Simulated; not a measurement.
# Ladder of methods for the band gap of pyrite PtSb2

Reference value: 0.11 eV (measured, low temperature, zero-point motion not removed; as tabulated in Saeed et al. (2013), arXiv:1402.4256).

Problem. What do LDA+SOC, PBE+SOC, PBEsol+SOC, r²SCAN+SOC, HSE06+SOC give, and how far is each from the reference?

Solution. 
```tsv
level (code)	value (eV)	difference (eV)
LDA+SOC	0.00	-0.11
PBE+SOC	0.00	-0.11
PBEsol+SOC	0.00	-0.11
r²SCAN+SOC	0.05 (indirect)	-0.06
HSE06+SOC	0.17 (indirect)	+0.06
```

The reference is too small against the doubts on it for a ranking. No gap at all, against the measurement: LDA+SOC, PBE+SOC, PBEsol+SOC.

Semilocal Kohn–Sham gaps run low as a rule, and all computed gaps are for a static lattice, while measured ones hold electron–phonon shifts unless said otherwise. A gap of zero means that the bands touch or overlap; how far they overlap is not shown.  Values are at measured cells: 6.44 Å with atoms relaxed with PBEsol, but for HSE06 6.4423 Å with atoms not relaxed that way. Cutoffs and k meshes differ between the levels. HSE06's 0.17 eV is the gap on a 4×4×4 mesh, which can miss the band edges, so the converged gap may be clearly smaller and the sign of its difference is open: for r²SCAN, a 6×6×6 mesh alone gives 0.13 eV instead of 0.05 eV. The program's density-functional and Hartree–Fock values are scalar-relativistic unless marked +SOC, with PAW data made under PBE.

Differences are worked out from the printed values.

The program is an electronic-structure code.
